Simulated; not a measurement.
# MgNaH (singlet): correlated methods under varied settings at distance Na1–Mg2 = 10.158 Å

What do other methods and options give for MgNaH (singlet) at this geometry, and how long do they take?

Program: an electronic-structure code, Gaussian basis. Level of theory: the settings change from run to run. These are calculated values, not measurements.

40 further runs of the same task are left out: 23 for a known fault of the program, 13 that didn't finish, 4 set aside as unsound or not needed. Runs told in other sessions of the task aren't counted.

**1. The geometry**

The geometry derives from a PBE0/def2-TZVP stationary point (not a proven minimum). One bond is set to the value named and the two fragments are kept rigid.

3 atoms, charge 0, spin multiplicity 1.

Atoms are counted from 1 here; the program's logs count them from 0.

Bond lengths: Mg2–H3 1.747 Å.

As a file:

```xyz
3
charge 0, multiplicity 1
Na    0.00000    0.00000    7.35447
Mg    0.00000    0.00000   -2.80353
H     0.00000    0.00000   -4.55093
```

**2. BCCD on UHF/aug-cc-pVDZ**

in.yaml reads:

```yaml
crystal:
  periodic: [false, false, false]
  atoms:
    - {symbol: Na, position_ang: [0.000000, 0.000000, 7.354467]}
    - {symbol: Mg, position_ang: [0.000000, 0.000000, -2.803533]}
    - {symbol: H, position_ang: [0.000000, 0.000000, -4.550933]}
basis:
  gaussian: {orbitals: aug-cc-pVDZ}
magnetization: {spin_polarized: true, initial_magnetization: 0}
correlation: {method: bccd, electrons: outside_noble_gas}
```

The run is started by

```bash
dft run in.yaml --threads 1 --pin off --events-out ev --progress --plain --max-ram 2393MiB
```

Output, shortened:

```text
Functional definition: HF
  name "HF"
  cite "Fock, Z. Phys. 61, 126 (1930) doi:10.1007/BF01340294"
  parent pbe
[...]
599 factors; integrals over basis functions are off by at most 5.5e-4 eV
[...]
mean field -9850.59134509 eV, -362.0025549615 hartree, gradient 3.9e-6 eV, S^2 1.010821; 7 other end points of the search recorded, 0 dependent functions left out
determinant -9850.59134509 eV, -362.0025549615 hartree, with singles and doubles -9851.64502130 eV, -362.0412768481 hartree
determinant -9848.61470075 eV, -361.9299146216 hartree, with singles and doubles -9849.66845512 eV, -361.9686393804 hartree
determinant -9847.54193399 eV, -361.8904911706 hartree, with no singles and doubles
determinant -9847.31702594 eV, -361.8822259519 hartree, with singles and doubles -9849.31678688 eV, -361.9557158113 hartree
determinant -9850.59134509 eV, -362.0025549615 hartree, with singles and doubles -9851.62920942 eV, -362.0406957721 hartree
determinant -9848.61470075 eV, -361.9299146216 hartree, with singles and doubles -9849.65283708 eV, -361.9680654281 hartree
10 core orbitals not correlated: weight in the atoms' cores, before any rotation towards them, 1.000 or more for the frozen orbitals, at most 0.000 for the correlated occupied ones
reference -9850.59134509 eV, -362.0025549615 hartree; 2, 2 occupied and 51, 51 virtual orbitals, 599 factors
second order -0.74065022 eV of doubles, -0.00000000 eV of singles
cycle   1  -1.03769090 eV  change    1.7e-4 eV  update   1.8e-3
[...]
cycle   8  -1.03733336 eV  change   -2.7e-6 eV  update   3.4e-6
Total energy: -9851.62867845 eV, -362.0406762593 hartree
```

It took 9 s on 1 thread of Arm Neoverse N1, shared host.

From the report: ⟨S²⟩ of the determinant 1.011 (pure singlet: 0.00); correlation -1.0373 eV; largest double amplitude 0.03. The determinant of BCCD (⟨S²⟩ 1.01) is far from a pure spin state, so its energy mixes those of several spin states; that is harmless only where they are near-degenerate.

**3. FCI/cc-pVDZ**

in.yaml reads:

```yaml
crystal:
  periodic: [false, false, false]
  atoms:
    - {symbol: Na, position_ang: [0.000000, 0.000000, 7.354467]}
    - {symbol: Mg, position_ang: [0.000000, 0.000000, -2.803533]}
    - {symbol: H, position_ang: [0.000000, 0.000000, -4.550933]}
basis:
  gaussian: {orbitals: cc-pVDZ}
correlation: {method: fci, electrons: outside_noble_gas}
scf: {lower_state_search: off}
```

Same command.

Output, shortened:

```text
Functional definition: HF
  name "HF"
  cite "Fock, Z. Phys. 61, 126 (1930) doi:10.1007/BF01340294"
  parent pbe
[...]
693 factors; integrals over basis functions are off by at most 2.0e-7 eV
[...]
mean field -9848.14097225 eV, -361.9125054203 hartree, gradient 3.3e-6 eV, S^2 0.000000; 0 other end points of the search recorded, 0 dependent functions left out
10 core orbitals not correlated: weight in the atoms' cores, before any rotation towards them, 1.000 or more for the frozen orbitals, at most 0.000 for the correlated occupied ones
reference -9848.14097225 eV, -361.9125054203 hartree; 2, 2 occupied and 29, 29 virtual orbitals, 693 factors
state -9851.55552840 eV, -362.0379880446 hartree
Total energy: -9851.55552840 eV, -362.0379880446 hartree
Checks for a lower state left out: stability, starts, cluster_reference, orbital_swaps, neighbouring_geometries, increment
```

It took 1.8 s on 1 thread of Arm Neoverse N1, shared host.

From the report: 56,467 determinants, symmetry A1.

**4. CCSD(T) on RHF/def2-SVPD**

Changes to in.yaml since step 3:

```diff
@@ -7,4 +7,7 @@
 basis:
-  gaussian: {orbitals: cc-pVDZ}
-correlation: {method: fci, electrons: outside_noble_gas}
+  gaussian: {orbitals: def2-SVPD, fitting: {mean_field: def2-universal-jkfit}, point_charges: [{charge: -1.00, position_ang: [3.002, -0.073, 0.698]}]}
+magnetization: {spin_polarized: false}
+hamiltonian: {pseudopotentials: {relativity: scalar}}
+correlation: {method: ccsd_t, electrons: all}
+accuracy: high
 scf: {lower_state_search: off}
```

The command is unchanged.

Output, shortened:

```text
Functional definition: HF
  name "HF"
  cite "Fock, Z. Phys. 61, 126 (1930) doi:10.1007/BF01340294"
  parent pbe
[...]
242 factors; integrals over basis functions are off by at most 5.3e-1 eV
[...]
mean field -9857.59663383 eV, -362.2599945741 hartree, gradient 2.3e-8 eV, S^2 0.000000; 0 other end points of the search recorded, 0 dependent functions left out
reference -9857.59663383 eV, -362.2599945741 hartree; 12, 12 occupied and 35, 35 virtual orbitals, 242 factors
second order -3.20983889 eV of doubles, -0.00000000 eV of singles
cycle   1  -2.04791395 eV  change   -6.4e-1 eV  update   1.6e-1
[...]
cycle  32  -3.60195162 eV  change   1.3e-10 eV  update  4.9e-10
perturbative correction -0.25740429 eV, -0.0094594332 hartree
WARN: these amplitudes may be one of several solutions (largest doubles amplitude 0.95, level shift 5.49 eV)
Total energy: -9861.45598973 eV, -362.4018232877 hartree
Relativity: scalar
Checks for a lower state left out: stability, starts, cluster_reference, orbital_swaps, neighbouring_geometries, increment
```

It took 3.3 s on 1 thread of Arm Neoverse N1, shared host.

From the report: correlation -3.8594 eV; T1 0.036; largest double amplitude 0.95. The report flags that the cluster equations may have other roots.

**5. CCSDT(Q)/B/def2-mTZVP**

in.yaml reads:

```yaml
crystal:
  periodic: [false, false, false]
  atoms:
    - {symbol: Na, position_ang: [0.000000, 0.000000, 7.354467]}
    - {symbol: Mg, position_ang: [0.000000, 0.000000, -2.803533]}
    - {symbol: H, position_ang: [0.000000, 0.000000, -4.550933]}
basis:
  gaussian: {orbitals: def2-mTZVP, point_charges: [{charge: -0.50, position_ang: [2.565, -0.780, -0.459]}]}
magnetization: {spin_polarized: false}
hamiltonian: {xc: {name: PBE0}, pseudopotentials: {relativity: none}}
correlation: {method: ccsdt_q_b, electrons: outside_noble_gas, diis_vectors: 12}
accuracy: high
scf: {lower_state_search: light}
output: {forces: true}
```

The command is unchanged.

Output, shortened:

```text
Functional definition: PBE0
  name "PBE0"
  cite "Adamo & Barone, J. Chem. Phys. 110, 6158 (1999) doi:10.1063/1.478522"
  cite "Perdew, Burke & Ernzerhof, Phys. Rev. Lett. 77, 3865 (1996) doi:10.1103/PhysRevLett.77.3865"
  parent pbe
[...]
546 factors; integrals over basis functions are off by at most 1.8e-8 eV
[...]
mean field -9868.17472115 eV, -362.6487321130 hartree, gradient 8.9e-8 eV, S^2 0.000000; 1 other end points of the search recorded, 0 dependent functions left out; unrestricted orbitals would lower it
unrestricted determinant -9850.38296824 eV, -361.9948972534 hartree, S^2 1.0101
10 core orbitals not correlated: weight in the atoms' cores, before any rotation towards them, 1.000 or more for the frozen orbitals, at most 0.000 for the correlated occupied ones
reference -9847.58492473 eV, -361.8920710510 hartree; 2, 2 occupied and 19, 19 virtual orbitals, 546 factors
second order -3.08069241 eV of doubles, -0.16720747 eV of singles
cycle   1  -1.69789994 eV  change   -6.1e-1 eV  update   1.6e-1
[...]
cycle  33  -3.36262446 eV  change   2.0e-10 eV  update  1.4e-10
perturbative correction 0.01287718 eV, 0.0004732277 hartree
WARN: these amplitudes may be one of several solutions (largest doubles amplitude 0.99, level shift 5.95 eV)
[...]
Total energy: -9850.93467201 eV, -362.0151719929 hartree
Atom 0 at     0.000000     0.000000     7.354467 Å, force     0.001080    -0.000328    -0.003635 eV/Å
Atom 1 at     0.000000     0.000000    -2.803533 Å, force     0.080420    -0.024455     0.488035 eV/Å
Atom 2 at     0.000000     0.000000    -4.550933 Å, force     0.005811    -0.001767    -0.404911 eV/Å
Dipole moment:     0.128736    -0.039148     0.481370 e Å
```

It took 11 s on 1 thread of Arm Neoverse N1, shared host.

From the report: correlation -3.3497 eV; T1 0.044; largest double amplitude 0.99. The orbitals are Kohn-Sham ones, so correlation energy and T1 don't compare with those on Hartree-Fock orbitals. The report flags that the cluster equations may have other roots.

**6. BCCD on UHF/6-31G***

in.yaml reads:

```yaml
crystal:
  periodic: [false, false, false]
  atoms:
    - {symbol: Na, position_ang: [0.000000, 0.000000, 7.354467]}
    - {symbol: Mg, position_ang: [0.000000, 0.000000, -2.803533]}
    - {symbol: H, position_ang: [0.000000, 0.000000, -4.550933]}
basis:
  gaussian: {orbitals: "6-31G*"}
magnetization: {spin_polarized: true, initial_magnetization: 0}
hamiltonian: {pseudopotentials: {relativity: scalar}}
correlation: {method: bccd, electrons: valence}
scf: {lower_state_search: off}
output: {forces: true}
```

Same command.

Output, shortened:

```text
Functional definition: HF
  name "HF"
  cite "Fock, Z. Phys. 61, 126 (1930) doi:10.1007/BF01340294"
  parent pbe
[...]
328 factors; integrals over basis functions are off by at most 2.6e-4 eV
[...]
mean field -9862.78510198 eV, -362.4506672619 hartree, gradient 1.7e-6 eV, S^2 1.010840; 1 other end points of the search recorded, 0 dependent functions left out
2 core orbitals not correlated: weight in the atoms' cores, before any rotation towards them, 1.000 or more for the frozen orbitals, at most 0.000 for the correlated occupied ones
reference -9862.78510198 eV, -362.4506672619 hartree; 10, 10 occupied and 28, 28 virtual orbitals, 328 factors
second order -0.72130567 eV of doubles, -0.00000000 eV of singles
cycle   1  -0.87009281 eV  change   -1.5e-1 eV  update   4.4e-2
[...]
cycle  12  -0.97758976 eV  change   -7.2e-7 eV  update   9.6e-7
[...]
Total energy: -9863.76269174 eV, -362.4865930229 hartree
Relativity: scalar
Atom 0 at     0.000000     0.000000     7.354467 Å, force     0.000000     0.000000    -0.000351 eV/Å
Atom 1 at     0.000000     0.000000    -2.803533 Å, force     0.000000    -0.000000     0.162376 eV/Å
Atom 2 at     0.000000     0.000000    -4.550933 Å, force    -0.000000     0.000000    -0.162025 eV/Å
Dipole moment:     0.000000     0.000000     0.215939 e Å
Checks for a lower state left out: starts, cluster_reference, orbital_swaps, neighbouring_geometries, increment
```

It took 7.5 s on 1 thread of Arm Neoverse N1, shared host.

From the report: ⟨S²⟩ of the determinant 1.011 (pure singlet: 0.00); correlation -0.9776 eV; largest double amplitude 0.04. The determinant of BCCD (⟨S²⟩ 1.01) is far from a pure spin state, so its energy mixes those of several spin states; that is harmless only where they are near-degenerate.

**7. CCSD(T)/def2-TZVP**

in.yaml reads:

```yaml
crystal:
  periodic: [false, false, false]
  atoms:
    - {symbol: Na, position_ang: [0.000000, 0.000000, 7.354467]}
    - {symbol: Mg, position_ang: [0.000000, 0.000000, -2.803533]}
    - {symbol: H, position_ang: [0.000000, 0.000000, -4.550933]}
basis:
  gaussian: {orbitals: def2-TZVP}
magnetization: {spin_polarized: false}
hamiltonian: {xc: {name: PBE}}
correlation: {method: ccsd_t, electrons: outside_noble_gas}
scf: {lower_state_search: off}
```

Same command.

Output, shortened:

```text
Functional definition: PBE
  name "PBE"
  cite "Perdew, Burke & Ernzerhof, Phys. Rev. Lett. 77, 3865 (1996) doi:10.1103/PhysRevLett.77.3865"
  parent pbe
[...]
617 factors; integrals over basis functions are off by at most 1.2e-3 eV
[...]
mean field -9867.84309510 eV, -362.6365450805 hartree, gradient 1.4e-6 eV, S^2 0.000000; 0 other end points of the search recorded, 0 dependent functions left out
10 core orbitals not correlated: weight in the atoms' cores, before any rotation towards them, 1.000 or more for the frozen orbitals, at most 0.000 for the correlated occupied ones
reference -9847.56790206 eV, -361.8914454796 hartree; 2, 2 occupied and 58, 58 virtual orbitals, 617 factors
second order -3.46271617 eV of doubles, -0.28865606 eV of singles
cycle   1  -2.18627019 eV  change   -6.7e-1 eV  update   1.5e-1
[...]
cycle  21  -3.62971443 eV  change    2.7e-7 eV  update   4.8e-7
perturbative correction -0.23509478 eV, -0.0086395737 hartree
WARN: these amplitudes may be one of several solutions (largest doubles amplitude 0.93, level shift 5.88 eV)
Total energy: -9851.43271127 eV, -362.0334745981 hartree
Checks for a lower state left out: stability, starts, cluster_reference, orbital_swaps, neighbouring_geometries, increment
```

It took 2.4 s on 1 thread of Arm Neoverse N1, shared host.

From the report: correlation -3.8648 eV; T1 0.068; largest double amplitude 0.93. The orbitals are Kohn-Sham ones, so correlation energy and T1 don't compare with those on Hartree-Fock orbitals. The report flags that the cluster equations may have other roots.

**8. NEVPT2(2,7)/def2-SVPD**

in.yaml reads:

```yaml
crystal:
  periodic: [false, false, false]
  atoms:
    - {symbol: Na, position_ang: [0.000000, 0.000000, 7.354467]}
    - {symbol: Mg, position_ang: [0.000000, 0.000000, -2.803533]}
    - {symbol: H, position_ang: [0.000000, 0.000000, -4.550933]}
basis:
  gaussian: {orbitals: def2-SVPD, fitting: {mean_field: def2-universal-jkfit}}
correlation: {method: sc_nevpt2, electrons: outside_noble_gas, active_space: {window: {electrons: 2, orbitals: 7}}}
```

The command is unchanged.

Output, shortened:

```text
Functional definition: HF
  name "HF"
  cite "Fock, Z. Phys. 61, 126 (1930) doi:10.1007/BF01340294"
  parent pbe
[...]
242 factors; integrals over basis functions are off by at most 5.3e-1 eV
[...]
mean field -9844.60673302 eV, -361.7826245243 hartree, gradient 1.6e-6 eV, S^2 0.000000; 2 other end points of the search recorded, 0 dependent functions left out; unrestricted orbitals would lower it
reference -9844.60673302 eV, -361.7826245243 hartree; 12, 12 occupied and 35, 35 virtual orbitals, 242 factors
state -9846.94848648 eV, -361.8686823768 hartree
state -9846.94848648 eV, -361.8686823768 hartree; corrected -9847.65580568 eV, -361.8946758778 hartree
state -9846.94844877 eV, -361.8686809911 hartree
state -9846.94842550 eV, -361.8686801358 hartree
state -9846.94842550 eV, -361.8686801358 hartree; corrected -9847.66331524 eV, -361.8949518490 hartree
state -9846.94842550 eV, -361.8686801358 hartree; corrected -9847.66331524 eV, -361.8949518490 hartree
WARN: 5 active orbitals are nearly empty or full. The corrections depend on them more than the energy does, and are more stable in an active space without them
WARN: the results are in doubt because another end's mean lies 0.000 eV lower, and its corrected mean 0.008 eV higher
Total energy: -9847.66331524 eV, -361.8949518490 hartree
In doubt: another end's mean lies 0.000 eV lower, and its corrected mean 0.008 eV higher
```

Wall time 15 s (1 thread of Arm Neoverse N1, shared host).

From the report: 49 determinants; active occupations 1.01, 0.99, 0.00, 0.00, 0.00, 0.00, 0.00. Mind the lines of doubt at the end of the log.

**9. CCSDTQ on RHF/6-31G**

in.yaml reads:

```yaml
crystal:
  periodic: [false, false, false]
  atoms:
    - {symbol: Na, position_ang: [0.000000, 0.000000, 7.354467]}
    - {symbol: Mg, position_ang: [0.000000, 0.000000, -2.803533]}
    - {symbol: H, position_ang: [0.000000, 0.000000, -4.550933]}
basis:
  gaussian: {orbitals: 6-31G}
magnetization: {spin_polarized: false}
correlation: {method: ccsdtq, electrons: outside_noble_gas}
scf: {lower_state_search: light}
```

Launched as before.

Output, shortened:

```text
Functional definition: HF
  name "HF"
  cite "Fock, Z. Phys. 61, 126 (1930) doi:10.1007/BF01340294"
  parent pbe
[...]
515 factors; integrals over basis functions are off by at most 9.2e-8 eV
[...]
mean field -9847.32223080 eV, -361.8824172271 hartree, gradient 1.0e-6 eV, S^2 0.000000; 4 other end points of the search recorded, 0 dependent functions left out; unrestricted orbitals would lower it
determinant -9847.32223080 eV, -361.8824172271 hartree, with singles and doubles -9849.77893489 eV, -361.9726994374 hartree
determinant -9847.27112627 eV, -361.8805391703 hartree, with singles and doubles -9849.76157971 eV, -361.9720616463 hartree
determinant -9845.98124984 eV, -361.8331370859 hartree, with no singles and doubles
determinant -9844.10859996 eV, -361.7643184719 hartree, with no singles and doubles
determinant -9847.32223080 eV, -361.8824172271 hartree, with singles and doubles -9850.31306930 eV, -361.9923285149 hartree
determinant -9847.27112627 eV, -361.8805391703 hartree, with singles and doubles -9850.31195342 eV, -361.9922875070 hartree
[...]
unrestricted determinant -9849.78874078 eV, -361.9730597969 hartree, S^2 1.0117
10 core orbitals not correlated: weight in the atoms' cores, before any rotation towards them, 1.000 or more for the frozen orbitals, at most 0.000 for the correlated occupied ones
reference -9847.32223080 eV, -361.8824172271 hartree; 2, 2 occupied and 16, 16 virtual orbitals, 515 factors
second order -2.35991736 eV of doubles, -0.00000000 eV of singles
cycle   1  -1.42820854 eV  change   -5.4e-1 eV  update   1.6e-1
[...]
cycle  29  -3.12274317 eV  change    5.9e-8 eV  update   4.1e-8
WARN: these amplitudes may be one of several solutions (largest doubles amplitude 1.04, level shift 5.18 eV)
Total energy: -9850.44497397 eV, -361.9971759218 hartree
```

Wall time 2.6 s (1 thread of Arm Neoverse N1, shared host).

From the report: correlation -3.1227 eV; T1 0.131; largest double amplitude 1.04. The report flags that the cluster equations may have other roots.

**10. CCSD(T)/def2-SVPD**

Changes to in.yaml since step 9:

```diff
@@ -7,5 +7,6 @@
 basis:
-  gaussian: {orbitals: 6-31G}
+  gaussian: {orbitals: def2-SVPD}
 magnetization: {spin_polarized: false}
-correlation: {method: ccsdtq, electrons: outside_noble_gas}
-scf: {lower_state_search: light}
+hamiltonian: {xc: {name: PBE}}
+correlation: {method: ccsd_t, electrons: valence}
+scf: {omitted_lower_state_checks: [cluster_reference]}
```

Launched as before.

Output, shortened:

```text
Functional definition: PBE
  name "PBE"
  cite "Perdew, Burke & Ernzerhof, Phys. Rev. Lett. 77, 3865 (1996) doi:10.1103/PhysRevLett.77.3865"
  parent pbe
[...]
393 factors; integrals over basis functions are off by at most 4.4e-4 eV
[...]
mean field -9864.26114932 eV, -362.5049110012 hartree, gradient 2.7e-6 eV, S^2 0.000000; 2 other end points of the search recorded, 0 dependent functions left out; unrestricted orbitals would lower it
2 core orbitals not correlated: weight in the atoms' cores, before any rotation towards them, 1.000 or more for the frozen orbitals, at most 0.000 for the correlated occupied ones
reference -9844.10953400 eV, -361.7643527974 hartree; 10, 10 occupied and 35, 35 virtual orbitals, 393 factors
second order -3.63506353 eV of doubles, -0.40187561 eV of singles
cycle   1  -2.52185426 eV  change   -7.0e-1 eV  update   1.6e-1
[...]
cycle  19  -3.91580021 eV  change    1.2e-6 eV  update   2.6e-6
perturbative correction -0.27363723 eV, -0.0100559827 hartree
WARN: these amplitudes may be one of several solutions (largest doubles amplitude 0.92, level shift 5.76 eV)
Total energy: -9848.29897144 eV, -361.9183117836 hartree
Checks for a lower state left out: cluster_reference
```

Wall time 4.9 s (1 thread of Arm Neoverse N1, shared host).

From the report: correlation -4.1894 eV; T1 0.034; largest double amplitude 0.92. The orbitals are Kohn-Sham ones, so correlation energy and T1 don't compare with those on Hartree-Fock orbitals. The report flags that the cluster equations may have other roots.

**11. The runs in one table**

 † marks a result that the program doubts.

```csv
level,correlated,functions,energy (eV),time
BCCD on UHF/aug-cc-pVDZ,outside noble gas,63,-9851.6287,9 s
FCI/cc-pVDZ,outside noble gas,41,-9851.5555,1.8 s
"CCSD(T) on RHF/def2-SVPD (beside a point charge, relativity set) †",all,47,-9861.4560,3.3 s
"CCSDT(Q)/B/def2-mTZVP (beside a point charge, on PBE0 orbitals) †",outside noble gas,31,-9850.9347,11 s
BCCD on UHF/6-31G* (relativity set),valence,40,-9863.7627,7.5 s
CCSD(T)/def2-TZVP (on PBE orbitals) †,outside noble gas,70,-9851.4327,2.4 s
"NEVPT2(2,7)/def2-SVPD †",outside noble gas,47,-9847.6633,15 s
CCSDTQ on RHF/6-31G †,outside noble gas,28,-9850.4450,2.6 s
CCSD(T)/def2-SVPD (on PBE orbitals) †,valence,47,-9848.2990,4.9 s
```

**12. Summary of results**

| quantity | value |
| --- | --- |
| runs | 9 |
| quickest | FCI/cc-pVDZ, 1.8 s |
| slowest | NEVPT2(2,7)/def2-SVPD †, 15 s |

Total energies in different bases, with other cores or another treatment of relativity can't be set against each other. NEVPT2(2,7)/def2-SVPD † took 8 times as long as FCI/cc-pVDZ; the jobs differ in more than the method.
